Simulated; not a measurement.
# CHNa (triplet): PBE, BLYP, r2SCAN, B97M-V, PBE0, B3LYP over vertical spin and charge gaps, def2-QZVPP

Aim: run CHNa (triplet) with these functionals over vertical spin and charge gaps, and hold them against the top wave-function level at the same points.

Method: def2-QZVPP, all electrons in the functionals; program: unnamed code, Gaussian basis.

To be run: PBE, BLYP, r2SCAN, B97M-V, PBE0, B3LYP, at charge 0, triplet; charge 0, singlet; charge 0, quintet; charge 1, doublet; charge 1, quartet.

2 further runs of the same task are left out: 2 set aside as unsound or not needed.

## 1. The geometry

The geometry is a PBE0/def2-TZVP stationary point (not a proven minimum).

3 atoms, charge 0, spin multiplicity 3.

Atoms are counted from 1 here; the program's logs count them from 0.

Bond lengths: C1–Na2 2.190 Å, C1–H3 1.102 Å. Angles: Na2–C1–H3 180.0°.

No dispersion term is added; B97M-V holds VV10 nonlocal correlation. B3LYP takes the VWN-RPA correlation.

The geometry shown and the zero of energy belong to the point charge 0, triplet. The yardstick, UCCSD(T), and other wave-function levels (R restricted, U unrestricted, valence and pair active spaces) come from earlier runs.

## 2. PBE, charge 0, triplet

in.yaml reads:

```yaml
crystal:
  periodic: [false, false, false]
  atoms:
    - {symbol: C, position_ang: [0.000000, 0.000000, 0.362737]}
    - {symbol: Na, position_ang: [0.000000, 0.000000, -1.827483]}
    - {symbol: H, position_ang: [0.000000, 0.000000, 1.464746]}
basis:
  gaussian: {orbitals: "def2-QZVPP.json"}
magnetization: {spin_polarized: true, initial_magnetization: 2}
hamiltonian: {xc: {name: PBE}}
output: {orbitals: {seedname: orbitals}}
```

Started as:

```console
$ dft run in.yaml --threads 1 --pin off --events-out ev --progress --plain --max-ram 2393MiB
```

The log of the run, cut to the lines that bear on the results:

```text
Functional definition: PBE
  name "PBE"
  cite "Perdew, Burke & Ernzerhof, Phys. Rev. Lett. 77, 3865 (1996) doi:10.1103/PhysRevLett.77.3865"
  parent pbe
[...]
576 factors; their error is unknown
[...]
mean field -5461.17341006 eV, -200.6944211036 hartree, gradient 1.8e-5 eV, S^2 2.009902; 3 other end points of the search recorded, 0 dependent functions left out
reference -5461.17348728 eV, -200.6944239413 hartree; 10, 8 occupied and 135, 137 virtual orbitals, 576 factors
Total energy: -5461.17348728 eV, -200.6944239413 hartree
```

Wall time 5.5 s (1 thread of Arm Neoverse V2, shared host).

From the report: ⟨S²⟩ of the determinant 2.010 (pure triplet: 2.00).

## 3. PBE, charge 0, singlet

in.yaml, as its differences from that of step 2:

```diff
@@ -8,3 +8,3 @@
   gaussian: {orbitals: "def2-QZVPP.json"}
-magnetization: {spin_polarized: true, initial_magnetization: 2}
+magnetization: {spin_polarized: true, initial_magnetization: 0}
 hamiltonian: {xc: {name: PBE}}
```

Same command.

The log of the run, cut to the lines that bear on the results:

```text
Functional definition: PBE
  name "PBE"
  cite "Perdew, Burke & Ernzerhof, Phys. Rev. Lett. 77, 3865 (1996) doi:10.1103/PhysRevLett.77.3865"
  parent pbe
[...]
576 factors; their error is unknown
[...]
mean field -5460.81308063 eV, -200.6811792411 hartree, gradient 2.1e-5 eV, S^2 1.005238; 6 other end points of the search recorded, 0 dependent functions left out
reference -5460.81315218 eV, -200.6811818705 hartree; 9, 9 occupied and 136, 136 virtual orbitals, 576 factors
Total energy: -5460.81315218 eV, -200.6811818705 hartree
```

Run time: 16 s. Hardware: 1 thread of Arm Neoverse V2, shared host.

From the report: ⟨S²⟩ of the determinant 1.005 (pure singlet: 0.00). The determinant is far from a pure spin state, so its energy mixes those of several spin states (harmless only where they are near-degenerate, as at dissociation).

From charge 0, triplet: +0.360 eV.

## 4. PBE, charge 0, quintet

in.yaml, as its differences from that of step 3:

```diff
@@ -8,3 +8,3 @@
   gaussian: {orbitals: "def2-QZVPP.json"}
-magnetization: {spin_polarized: true, initial_magnetization: 0}
+magnetization: {spin_polarized: true, initial_magnetization: 4}
 hamiltonian: {xc: {name: PBE}}
```

Launched as before.

The log of the run, cut to the lines that bear on the results:

```text
Functional definition: PBE
  name "PBE"
  cite "Perdew, Burke & Ernzerhof, Phys. Rev. Lett. 77, 3865 (1996) doi:10.1103/PhysRevLett.77.3865"
  parent pbe
[...]
576 factors; their error is unknown
[...]
mean field -5457.31078537 eV, -200.5524722643 hartree, gradient 6.5e-5 eV, S^2 6.001479; 0 other end points of the search recorded, 0 dependent functions left out
reference -5457.31084674 eV, -200.5524745196 hartree; 11, 7 occupied and 134, 138 virtual orbitals, 576 factors
Total energy: -5457.31084674 eV, -200.5524745196 hartree
```

Wall time 2.6 s (1 thread of Arm Neoverse V2, shared host).

From the report: ⟨S²⟩ of the determinant 6.001 (pure quintet: 6.00).

From charge 0, triplet: +3.863 eV.

## 5. PBE, charge 1, doublet

in.yaml, as its differences from that of step 4:

```diff
@@ -8,3 +8,4 @@
   gaussian: {orbitals: "def2-QZVPP.json"}
-magnetization: {spin_polarized: true, initial_magnetization: 4}
+total_charge: 1
+magnetization: {spin_polarized: true, initial_magnetization: 1}
 hamiltonian: {xc: {name: PBE}}
```

Same command.

The log of the run, cut to the lines that bear on the results:

```text
Functional definition: PBE
  name "PBE"
  cite "Perdew, Burke & Ernzerhof, Phys. Rev. Lett. 77, 3865 (1996) doi:10.1103/PhysRevLett.77.3865"
  parent pbe
[...]
576 factors; their error is unknown
[...]
mean field -5454.01315361 eV, -200.4312865322 hartree, gradient 3.1e-5 eV, S^2 0.753097; 3 other end points of the search recorded, 0 dependent functions left out
reference -5454.01318900 eV, -200.4312878329 hartree; 9, 8 occupied and 136, 137 virtual orbitals, 576 factors
Total energy: -5454.01318900 eV, -200.4312878329 hartree
```

Run time: 3.5 s. Hardware: 1 thread of Arm Neoverse V2, shared host.

From the report: ⟨S²⟩ of the determinant 0.753 (pure doublet: 0.75).

From charge 0, triplet: +7.160 eV.

## 6. PBE, charge 1, quartet

in.yaml, as its differences from that of step 5:

```diff
@@ -9,3 +9,3 @@
 total_charge: 1
-magnetization: {spin_polarized: true, initial_magnetization: 1}
+magnetization: {spin_polarized: true, initial_magnetization: 3}
 hamiltonian: {xc: {name: PBE}}
```

Launched as before.

The log of the run, cut to the lines that bear on the results:

```text
Functional definition: PBE
  name "PBE"
  cite "Perdew, Burke & Ernzerhof, Phys. Rev. Lett. 77, 3865 (1996) doi:10.1103/PhysRevLett.77.3865"
  parent pbe
[...]
576 factors; their error is unknown
[...]
mean field -5452.63100830 eV, -200.3804936291 hartree, gradient 6.6e-6 eV, S^2 3.752198; 0 other end points of the search recorded, 0 dependent functions left out
reference -5452.63104878 eV, -200.3804951167 hartree; 10, 7 occupied and 135, 138 virtual orbitals, 576 factors
Total energy: -5452.63104878 eV, -200.3804951167 hartree
```

Run time: 2.4 s. Hardware: 1 thread of Arm Neoverse V2, shared host.

From the report: ⟨S²⟩ of the determinant 3.752 (pure quartet: 3.75).

From charge 0, triplet: +8.542 eV.

## 7. BLYP, charge 0, triplet

in.yaml reads:

```yaml
crystal:
  periodic: [false, false, false]
  atoms:
    - {symbol: C, position_ang: [0.000000, 0.000000, 0.362737]}
    - {symbol: Na, position_ang: [0.000000, 0.000000, -1.827483]}
    - {symbol: H, position_ang: [0.000000, 0.000000, 1.464746]}
basis:
  gaussian: {orbitals: "def2-QZVPP.json"}
magnetization: {spin_polarized: true, initial_magnetization: 2}
hamiltonian: {xc: {name: BLYP}}
```

The command is unchanged.

The log of the run, cut to the lines that bear on the results:

```text
Functional definition: BLYP
  name "BLYP"
  cite "Becke, Phys. Rev. A 38, 3098 (1988) doi:10.1103/PhysRevA.38.3098"
  cite "Lee, Yang & Parr, Phys. Rev. B 37, 785 (1988) doi:10.1103/PhysRevB.37.785"
[...]
576 factors; their error is unknown
[...]
mean field -5465.50037401 eV, -200.8534340957 hartree, gradient 1.6e-5 eV, S^2 2.009845; 3 other end points of the search recorded, 0 dependent functions left out
reference -5465.50070299 eV, -200.8534461856 hartree; 10, 8 occupied and 135, 137 virtual orbitals, 576 factors
Total energy: -5465.50070299 eV, -200.8534461856 hartree
```

It took 6 s on 1 thread of Arm Neoverse V2, shared host.

From the report: ⟨S²⟩ of the determinant 2.010 (pure triplet: 2.00).

## 8. BLYP, charge 0, singlet

in.yaml, as its differences from that of step 7:

```diff
@@ -8,3 +8,3 @@
   gaussian: {orbitals: "def2-QZVPP.json"}
-magnetization: {spin_polarized: true, initial_magnetization: 2}
+magnetization: {spin_polarized: true, initial_magnetization: 0}
 hamiltonian: {xc: {name: BLYP}}
```

The command is unchanged.

The log of the run, cut to the lines that bear on the results:

```text
Functional definition: BLYP
  name "BLYP"
  cite "Becke, Phys. Rev. A 38, 3098 (1988) doi:10.1103/PhysRevA.38.3098"
  cite "Lee, Yang & Parr, Phys. Rev. B 37, 785 (1988) doi:10.1103/PhysRevB.37.785"
[...]
576 factors; their error is unknown
[...]
mean field -5465.20986104 eV, -200.8427579409 hartree, gradient 1.1e-5 eV, S^2 1.004005; 8 other end points of the search recorded, 0 dependent functions left out
reference -5465.21018629 eV, -200.8427698937 hartree; 9, 9 occupied and 136, 136 virtual orbitals, 576 factors
Total energy: -5465.21018629 eV, -200.8427698937 hartree
```

Wall time 18 s (1 thread of Arm Neoverse V2, shared host).

From the report: ⟨S²⟩ of the determinant 1.004 (pure singlet: 0.00). The determinant is far from a pure spin state, so its energy mixes those of several spin states (harmless only where they are near-degenerate, as at dissociation).

From charge 0, triplet: +0.291 eV.

## 9. BLYP, charge 0, quintet

in.yaml, as its differences from that of step 8:

```diff
@@ -8,3 +8,3 @@
   gaussian: {orbitals: "def2-QZVPP.json"}
-magnetization: {spin_polarized: true, initial_magnetization: 0}
+magnetization: {spin_polarized: true, initial_magnetization: 4}
 hamiltonian: {xc: {name: BLYP}}
```

Launched as before.

The log of the run, cut to the lines that bear on the results:

```text
Functional definition: BLYP
  name "BLYP"
  cite "Becke, Phys. Rev. A 38, 3098 (1988) doi:10.1103/PhysRevA.38.3098"
  cite "Lee, Yang & Parr, Phys. Rev. B 37, 785 (1988) doi:10.1103/PhysRevB.37.785"
[...]
576 factors; their error is unknown
[...]
mean field -5461.43620963 eV, -200.7040788095 hartree, gradient 8.4e-5 eV, S^2 6.001421; 0 other end points of the search recorded, 0 dependent functions left out
reference -5461.43650178 eV, -200.7040895459 hartree; 11, 7 occupied and 134, 138 virtual orbitals, 576 factors
Total energy: -5461.43650178 eV, -200.7040895459 hartree
```

It took 2.9 s on 1 thread of Arm Neoverse V2, shared host.

From the report: ⟨S²⟩ of the determinant 6.001 (pure quintet: 6.00).

From charge 0, triplet: +4.064 eV.

## 10. BLYP, charge 1, doublet

in.yaml, as its differences from that of step 9:

```diff
@@ -8,3 +8,4 @@
   gaussian: {orbitals: "def2-QZVPP.json"}
-magnetization: {spin_polarized: true, initial_magnetization: 4}
+total_charge: 1
+magnetization: {spin_polarized: true, initial_magnetization: 1}
 hamiltonian: {xc: {name: BLYP}}
```

The command is unchanged.

The log of the run, cut to the lines that bear on the results:

```text
Functional definition: BLYP
  name "BLYP"
  cite "Becke, Phys. Rev. A 38, 3098 (1988) doi:10.1103/PhysRevA.38.3098"
  cite "Lee, Yang & Parr, Phys. Rev. B 37, 785 (1988) doi:10.1103/PhysRevB.37.785"
[...]
576 factors; their error is unknown
[...]
mean field -5458.56383804 eV, -200.5985211007 hartree, gradient 5.2e-5 eV, S^2 0.752772; 2 other end points of the search recorded, 0 dependent functions left out
reference -5458.56409427 eV, -200.5985305167 hartree; 9, 8 occupied and 136, 137 virtual orbitals, 576 factors
Total energy: -5458.56409427 eV, -200.5985305167 hartree
```

It took 3.9 s on 1 thread of Arm Neoverse V2, shared host.

From the report: ⟨S²⟩ of the determinant 0.753 (pure doublet: 0.75).

From charge 0, triplet: +6.937 eV.

## 11. BLYP, charge 1, quartet

in.yaml, as its differences from that of step 10:

```diff
@@ -9,3 +9,3 @@
 total_charge: 1
-magnetization: {spin_polarized: true, initial_magnetization: 1}
+magnetization: {spin_polarized: true, initial_magnetization: 3}
 hamiltonian: {xc: {name: BLYP}}
```

The command is unchanged.

The log of the run, cut to the lines that bear on the results:

```text
Functional definition: BLYP
  name "BLYP"
  cite "Becke, Phys. Rev. A 38, 3098 (1988) doi:10.1103/PhysRevA.38.3098"
  cite "Lee, Yang & Parr, Phys. Rev. B 37, 785 (1988) doi:10.1103/PhysRevB.37.785"
[...]
576 factors; their error is unknown
[...]
mean field -5456.83737235 eV, -200.5350746566 hartree, gradient 6.5e-6 eV, S^2 3.752069; 0 other end points of the search recorded, 0 dependent functions left out
reference -5456.83762965 eV, -200.5350841124 hartree; 10, 7 occupied and 135, 138 virtual orbitals, 576 factors
Total energy: -5456.83762965 eV, -200.5350841124 hartree
```

Wall time 2.7 s (1 thread of Arm Neoverse V2, shared host).

From the report: ⟨S²⟩ of the determinant 3.752 (pure quartet: 3.75).

From charge 0, triplet: +8.663 eV.

## 12. r2SCAN, charge 0, triplet

in.yaml, as its differences from that of step 11:

```diff
@@ -8,4 +8,3 @@
   gaussian: {orbitals: "def2-QZVPP.json"}
-total_charge: 1
-magnetization: {spin_polarized: true, initial_magnetization: 3}
-hamiltonian: {xc: {name: BLYP}}
+magnetization: {spin_polarized: true, initial_magnetization: 2}
+hamiltonian: {xc: {name: r2SCAN}}
```

The command is unchanged.

The log of the run, cut to the lines that bear on the results:

```text
Functional definition: r2SCAN
  name "r2SCAN"
  cite "Furness, Kaplan, Ning, Perdew & Sun, J. Phys. Chem. Lett. 11, 8208 (2020) doi:10.1021/acs.jpclett.0c02405"
  cite "Furness, Kaplan, Ning, Perdew & Sun, J. Phys. Chem. Lett. 11, 9248 (2020) doi:10.1021/acs.jpclett.0c03077"
  parent r2scan
[...]
576 factors; their error is unknown
[...]
mean field -5464.45810357 eV, -200.8151313636 hartree, gradient 6.0e-5 eV, S^2 2.014608; 0 other end points of the search recorded, 0 dependent functions left out
reference -5464.45814635 eV, -200.8151329357 hartree; 10, 8 occupied and 135, 137 virtual orbitals, 576 factors
Total energy: -5464.45814635 eV, -200.8151329357 hartree
```

Run time: 5.5 s. Hardware: 1 thread of Arm Neoverse V2, shared host.

From the report: ⟨S²⟩ of the determinant 2.015 (pure triplet: 2.00).

## 13. r2SCAN, charge 0, singlet

in.yaml, as its differences from that of step 12:

```diff
@@ -8,3 +8,3 @@
   gaussian: {orbitals: "def2-QZVPP.json"}
-magnetization: {spin_polarized: true, initial_magnetization: 2}
+magnetization: {spin_polarized: true, initial_magnetization: 0}
 hamiltonian: {xc: {name: r2SCAN}}
```

The command is unchanged.

The log of the run, cut to the lines that bear on the results:

```text
Functional definition: r2SCAN
  name "r2SCAN"
  cite "Furness, Kaplan, Ning, Perdew & Sun, J. Phys. Chem. Lett. 11, 8208 (2020) doi:10.1021/acs.jpclett.0c02405"
  cite "Furness, Kaplan, Ning, Perdew & Sun, J. Phys. Chem. Lett. 11, 9248 (2020) doi:10.1021/acs.jpclett.0c03077"
  parent r2scan
[...]
576 factors; their error is unknown
[...]
mean field -5464.17632573 eV, -200.8047762188 hartree, gradient 7.8e-5 eV, S^2 1.010949; 7 other end points of the search recorded, 0 dependent functions left out
reference -5464.17636920 eV, -200.8047778163 hartree; 9, 9 occupied and 136, 136 virtual orbitals, 576 factors
Total energy: -5464.17636920 eV, -200.8047778163 hartree
```

Wall time 32 s (1 thread of Arm Neoverse V2, shared host); peak memory 0.31 GiB.

From the report: ⟨S²⟩ of the determinant 1.011 (pure singlet: 0.00). The determinant is far from a pure spin state, so its energy mixes those of several spin states (harmless only where they are near-degenerate, as at dissociation).

From charge 0, triplet: +0.282 eV.

## 14. r2SCAN, charge 0, quintet

in.yaml, as its differences from that of step 13:

```diff
@@ -8,3 +8,3 @@
   gaussian: {orbitals: "def2-QZVPP.json"}
-magnetization: {spin_polarized: true, initial_magnetization: 0}
+magnetization: {spin_polarized: true, initial_magnetization: 4}
 hamiltonian: {xc: {name: r2SCAN}}
```

Same command.

The log of the run, cut to the lines that bear on the results:

```text
Functional definition: r2SCAN
  name "r2SCAN"
  cite "Furness, Kaplan, Ning, Perdew & Sun, J. Phys. Chem. Lett. 11, 8208 (2020) doi:10.1021/acs.jpclett.0c02405"
  cite "Furness, Kaplan, Ning, Perdew & Sun, J. Phys. Chem. Lett. 11, 9248 (2020) doi:10.1021/acs.jpclett.0c03077"
  parent r2scan
[...]
576 factors; their error is unknown
[...]
mean field -5460.82944203 eV, -200.6817805113 hartree, gradient 6.4e-5 eV, S^2 6.002673; 0 other end points of the search recorded, 0 dependent functions left out
reference -5460.82949107 eV, -200.6817823138 hartree; 11, 7 occupied and 134, 138 virtual orbitals, 576 factors
Total energy: -5460.82949107 eV, -200.6817823138 hartree
```

It took 4.8 s on 1 thread of Arm Neoverse V2, shared host; peak memory 0.26 GiB.

From the report: ⟨S²⟩ of the determinant 6.003 (pure quintet: 6.00).

From charge 0, triplet: +3.629 eV.

## 15. r2SCAN, charge 1, doublet

in.yaml, as its differences from that of step 14:

```diff
@@ -8,3 +8,4 @@
   gaussian: {orbitals: "def2-QZVPP.json"}
-magnetization: {spin_polarized: true, initial_magnetization: 4}
+total_charge: 1
+magnetization: {spin_polarized: true, initial_magnetization: 1}
 hamiltonian: {xc: {name: r2SCAN}}
```

Launched as before.

The log of the run, cut to the lines that bear on the results:

```text
Functional definition: r2SCAN
  name "r2SCAN"
  cite "Furness, Kaplan, Ning, Perdew & Sun, J. Phys. Chem. Lett. 11, 8208 (2020) doi:10.1021/acs.jpclett.0c02405"
  cite "Furness, Kaplan, Ning, Perdew & Sun, J. Phys. Chem. Lett. 11, 9248 (2020) doi:10.1021/acs.jpclett.0c03077"
  parent r2scan
[...]
576 factors; their error is unknown
[...]
mean field -5457.32822823 eV, -200.5531132774 hartree, gradient 3.0e-6 eV, S^2 0.780635; 5 other end points of the search recorded, 0 dependent functions left out
reference -5457.32824060 eV, -200.5531137319 hartree; 9, 8 occupied and 136, 137 virtual orbitals, 576 factors
Total energy: -5457.32824060 eV, -200.5531137319 hartree
```

Wall time 23 s (1 thread of Arm Neoverse V2, shared host); peak memory 0.28 GiB.

From the report: ⟨S²⟩ of the determinant 0.781 (pure doublet: 0.75).

From charge 0, triplet: +7.130 eV.

## 16. r2SCAN, charge 1, quartet

in.yaml, as its differences from that of step 15:

```diff
@@ -9,3 +9,3 @@
 total_charge: 1
-magnetization: {spin_polarized: true, initial_magnetization: 1}
+magnetization: {spin_polarized: true, initial_magnetization: 3}
 hamiltonian: {xc: {name: r2SCAN}}
```

Same command.

The log of the run, cut to the lines that bear on the results:

```text
Functional definition: r2SCAN
  name "r2SCAN"
  cite "Furness, Kaplan, Ning, Perdew & Sun, J. Phys. Chem. Lett. 11, 8208 (2020) doi:10.1021/acs.jpclett.0c02405"
  cite "Furness, Kaplan, Ning, Perdew & Sun, J. Phys. Chem. Lett. 11, 9248 (2020) doi:10.1021/acs.jpclett.0c03077"
  parent r2scan
[...]
576 factors; their error is unknown
[...]
mean field -5456.30226314 eV, -200.5154097558 hartree, gradient 3.8e-5 eV, S^2 3.753587; 0 other end points of the search recorded, 0 dependent functions left out
reference -5456.30227667 eV, -200.5154102532 hartree; 10, 7 occupied and 135, 138 virtual orbitals, 576 factors
Total energy: -5456.30227667 eV, -200.5154102532 hartree
```

It took 4.3 s on 1 thread of Arm Neoverse V2, shared host.

From the report: ⟨S²⟩ of the determinant 3.754 (pure quartet: 3.75).

From charge 0, triplet: +8.156 eV.

## 17. B97M-V, charge 0, triplet

in.yaml, as its differences from that of step 16:

```diff
@@ -8,4 +8,3 @@
   gaussian: {orbitals: "def2-QZVPP.json"}
-total_charge: 1
-magnetization: {spin_polarized: true, initial_magnetization: 3}
-hamiltonian: {xc: {name: r2SCAN}}
+magnetization: {spin_polarized: true, initial_magnetization: 2}
+hamiltonian: {xc: {name: B97M-V}}
```

Launched as before.

The log of the run, cut to the lines that bear on the results:

```text
Functional definition: B97M-V
  name "B97M-V"
  cite "Mardirossian & Head-Gordon, J. Chem. Phys. 142, 074111 (2015) doi:10.1063/1.4907719"
  cite "Becke, J. Chem. Phys. 107, 8554 (1997) doi:10.1063/1.475007"
  cite "Vydrov & Van Voorhis, J. Chem. Phys. 133, 244103 (2010) doi:10.1063/1.3521275"
  # Of w^i u^j: cxij and so on, Table III.
[...]
  gx(w, u) = cx00 + cx01*u + cx02*u^2 + (cx10 + cx11*u)*w
[...]
  gos(w, u) = cos00 + cos01*u + cos03*u^3 + cos10*w + cos32*w^3*u^2
[...]
      + integral(e_c_pw_mod_opposite_spin*gos(b97_w_opposite, b97_u_opposite)) + vv10(b, c)
576 factors; their error is unknown
[...]
mean field -5464.80307503 eV, -200.8278088308 hartree, gradient 5.1e-5 eV, S^2 2.016324; 3 other end points of the search recorded, 0 dependent functions left out
reference -5464.80318713 eV, -200.8278129503 hartree; 10, 8 occupied and 135, 137 virtual orbitals, 576 factors
Total energy: -5464.80318713 eV, -200.8278129503 hartree
```

Run time: 28 s. Hardware: 1 thread of Arm Neoverse V2, shared host; peak memory 0.36 GiB.

From the report: ⟨S²⟩ of the determinant 2.016 (pure triplet: 2.00).

## 18. B97M-V, charge 0, singlet

in.yaml, as its differences from that of step 17:

```diff
@@ -8,3 +8,3 @@
   gaussian: {orbitals: "def2-QZVPP.json"}
-magnetization: {spin_polarized: true, initial_magnetization: 2}
+magnetization: {spin_polarized: true, initial_magnetization: 0}
 hamiltonian: {xc: {name: B97M-V}}
```

The command is unchanged.

The log of the run, cut to the lines that bear on the results:

```text
Functional definition: B97M-V
  name "B97M-V"
  cite "Mardirossian & Head-Gordon, J. Chem. Phys. 142, 074111 (2015) doi:10.1063/1.4907719"
  cite "Becke, J. Chem. Phys. 107, 8554 (1997) doi:10.1063/1.475007"
  cite "Vydrov & Van Voorhis, J. Chem. Phys. 133, 244103 (2010) doi:10.1063/1.3521275"
  # Of w^i u^j: cxij and so on, Table III.
[...]
  gx(w, u) = cx00 + cx01*u + cx02*u^2 + (cx10 + cx11*u)*w
[...]
  gos(w, u) = cos00 + cos01*u + cos03*u^3 + cos10*w + cos32*w^3*u^2
[...]
      + integral(e_c_pw_mod_opposite_spin*gos(b97_w_opposite, b97_u_opposite)) + vv10(b, c)
576 factors; their error is unknown
[...]
mean field -5464.39034262 eV, -200.8126411946 hartree, gradient 3.2e-5 eV, S^2 1.005570; 9 other end points of the search recorded, 0 dependent functions left out
reference -5464.39044866 eV, -200.8126450913 hartree; 9, 9 occupied and 136, 136 virtual orbitals, 576 factors
Total energy: -5464.39044866 eV, -200.8126450913 hartree
```

Wall time 79 s (1 thread of Arm Neoverse V2, shared host); peak memory 0.39 GiB.

From the report: ⟨S²⟩ of the determinant 1.006 (pure singlet: 0.00). The determinant is far from a pure spin state, so its energy mixes those of several spin states (harmless only where they are near-degenerate, as at dissociation).

From charge 0, triplet: +0.413 eV.

(Part 1 of 2 ends here.)
